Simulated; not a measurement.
An input meant for Si3⁻ (charge -1, doublet; atoms displaced at random, 0.08 Å in each coordinate).

```yaml
crystal:
  periodic: [false, false, false]
  atoms:
    - {symbol: Si, position_ang: [-0.359862, 1.176849, 0.689033]}
    - {symbol: Si, position_ang: [1.157425, -0.144550, -0.565184]}
    - {symbol: Si, position_ang: [-0.892964, -0.893452, -0.068659]}
basis:
  gaussian: {orbitals: cc-pVTZ-PP}
total_charge: -1
magnetization: {spin_polarized: true, initial_magnetization: 1}
hamiltonian: {xc: {name: HF}}
correlation: {method: ccsd_t, electrons: all, diis_vectors: 1}
scf: {omitted_lower_state_checks: [starts]}
```

```sh
$ dft run in.yaml --threads 4 --pin off --events-out ev --progress --plain --max-ram 3916MiB
```

Output, abridged:

```
Functional definition: HF
  name "HF"
  cite "Fock, Z. Phys. 61, 126 (1930) doi:10.1007/BF01340294"
  parent pbe
  exchange = exact_x
  correlation = 0
these checks for a lower state are left out or cut short: starts
Error: [file] the basis set cc-pVTZ-PP has no functions for Si
```

**Question.** What is wrong with this run?

**Answer.** The basis set is misnamed or doesn't suit the job. The program refused the input.

The run behind this (3 atoms in its input) lasted 0.05 s of wall time on 4 threads of Arm Neoverse V2. The host was shared, so the time is rough. The program was a development build.
